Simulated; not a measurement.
**CHN (singlet): trial inputs and their diagnosis at distance C2–H3 = 1.322 Å**

3 inputs are run for CHN (singlet) as typed; the log has to tell whether the result can be used and what must change.

Method: the settings change from run to run; program: unnamed code, Gaussian basis.

## Step 1: The system

The geometry derives from a PBE0/def2-TZVP stationary point (not a proven minimum). One bond is set to the value named and the two fragments are kept rigid.

3 atoms, charge 0, spin multiplicity 1.

Atoms are counted from 1 here; the program's logs count them from 0.

Bond lengths: N1–C2 1.146 Å, C2–H3 1.322 Å. Angles: N1–C2–H3 180.0°.

## Step 2: Attempt 1

File in.yaml:

```yaml
crystal:
  periodic: [false, false, false]
  atoms:
    - {symbol: N, position_ang: [0.000000, 0.000000, -1.204404]}
    - {symbol: C, position_ang: [0.000000, 0.000000, -0.058798]}
    - {symbol: H, position_ang: [0.000000, 0.000000, 1.263202]}
basis:
  gaussian: {orbitals: def2-TZVP}
magnetization: {spin_polarized: false}
hamiltonian: {xc: {name: PBE0}}
correlation: {method: ccsd_t, electrons: outside_noble_gas}
accuracy: high
scf: {lower_state_search: off}
nroots: 3
output: {forces: true}
```

Launch:

```
> dft run in.yaml --threads 1 --pin off --events-out ev --progress --plain --max-ram 2393MiB
```

The log of the run:

```text
Error: YAML parse error: error: line 14 column 1: unknown field `nroots`, expected one of crystal, accuracy, basis, kpoints, hamiltonian, magnetization, projection, total_charge, correlation, batch, efield, external_charges, scf, relax, neb, saddle, md, ramp, phonons, dielectric, real_time, elastic, magnetic_configurations, gw, evaluate, workflow, output, checkpoint, execution
  --> <input>:14:1
   |
12 | accuracy: high
13 | scf: {lower_state_search: off}
14 | nroots: 3
   | ^ unknown field `nroots`, expected one of crystal, accuracy, basis, kpoints, hamiltonian, magnetization, projection, total_charge, correlation, batch, efield, external_charges, scf, relax, neb, saddle, md, ramp, phonons, dielectric, real_time, elastic, magnetic_configurations, gw, evaluate, workflow, output, checkpoint, execution
15 | output: {forces: true}
   |
```

It took 0.03 s on 1 thread of Arm Neoverse V1, shared host.

Diagnosis: The run was refused. The input holds a key that the program doesn't read here. Fix: remove it or spell it as the reference does.

## Step 3: Attempt 2

File in.yaml:

```yaml
crystal:
  periodic: [false, false, false]
  atoms:
    - {symbol: N, position_ang: [0.000000, 0.000000, -1.204404]}
    - {symbol: C, position_ang: [0.000000, 0.000000, -0.058798]}
    - {symbol: H, position_ang: [0.000000, 0.000000, 1.263202]}
basis:
  gaussian: {orbitals: 6-31G}
correlation: {active_space: {ras: {orbitals: [5, 0, 13], electrons: 11, max_holes: 2, max_particles: 2}, fixed_orbitals: true}}
accuracy: high
```

Same command.

The log of the run:

```text
Functional definition: HF
  name "HF"
  cite "Fock, Z. Phys. 61, 126 (1930) doi:10.1007/BF01340294"
  parent pbe
  exchange = exact_x
  correlation = 0
460 factors; integrals over basis functions are off by at most 3.2e-9 eV
mean field evaluation 1: about -2522.6317 eV, gradient 3.0e1 eV
mean field evaluation 2: about -2522.6436 eV, gradient 3.0e1 eV
mean field evaluation 4: about -2524.9369 eV, gradient 2.3e0 eV
mean field evaluation 8: about -2524.9736 eV, gradient 2.7e-4 eV
mean field -2524.97361178 eV, -92.7910687444 hartree, gradient 2.8e-8 eV, S^2 0.000000; 0 other end points of the search recorded, 0 dependent functions left out
reference -2524.97361178 eV, -92.7910687444 hartree; 7, 7 occupied and 13, 13 virtual orbitals, 460 factors
Error: 11 electrons in 18 orbitals form no window around the highest filled level of the reference
```

Wall time 0.15 s (1 thread of Arm Neoverse V1, shared host).

Diagnosis: The run stopped with an error. The electron count of the restricted space is wrong. Fix: count the correlated electrons again.

## Step 4: Attempt 3

File in.yaml:

```yaml
crystal:
  periodic: [false, false, false]
  atoms:
    - {symbol: N, position_ang: [0.000000, 0.000000, -1.204404]}
    - {symbol: C, position_ang: [0.000000, 0.000000, -0.058798]}
    - {symbol: H, position_ang: [0.000000, 0.000000, 1.263202]}
basis:
  gaussian: {orbitals: cc-pVDZ}
magnetization: {spin_polarized: false}
correlation: {method: ccsd, electrons: all, diis_vectors: 12}
scf: {lower_state_search: light}
nroots: 3
output: {forces: true}
```

Same command.

The log of the run:

```text
Error: YAML parse error: error: line 12 column 1: unknown field `nroots`, expected one of crystal, accuracy, basis, kpoints, hamiltonian, magnetization, projection, total_charge, correlation, batch, efield, external_charges, scf, relax, neb, saddle, md, ramp, phonons, dielectric, real_time, elastic, magnetic_configurations, gw, evaluate, workflow, output, checkpoint, execution
  --> <input>:12:1
   |
10 | correlation: {method: ccsd, electrons: all, diis_vectors: 12}
11 | scf: {lower_state_search: light}
12 | nroots: 3
   | ^ unknown field `nroots`, expected one of crystal, accuracy, basis, kpoints, hamiltonian, magnetization, projection, total_charge, correlation, batch, efield, external_charges, scf, relax, neb, saddle, md, ramp, phonons, dielectric, real_time, elastic, magnetic_configurations, gw, evaluate, workflow, output, checkpoint, execution
13 | output: {forces: true}
   |
```

Run time: 0.03 s. Hardware: 1 thread of Arm Neoverse V1, shared host.

**Diagnosis.** The run was refused. The input holds a key that the program doesn't read here. To mend it, remove it or spell it as the reference does.

## Step 5: Summary

| attempt | level | ended | cause | time |
| --- | --- | --- | --- | --- |
| 1 | CCSD(T)/def2-TZVP | refused | the input holds a key that the program doesn't read here | 0.03 s |
| 2 | CISD/6-31G | stopped by an error | the electron count of the restricted space is wrong | 0.15 s |
| 3 | CCSD on RHF/cc-pVDZ | refused | the input holds a key that the program doesn't read here | 0.03 s |

2 refused, 1 stopped by an error.
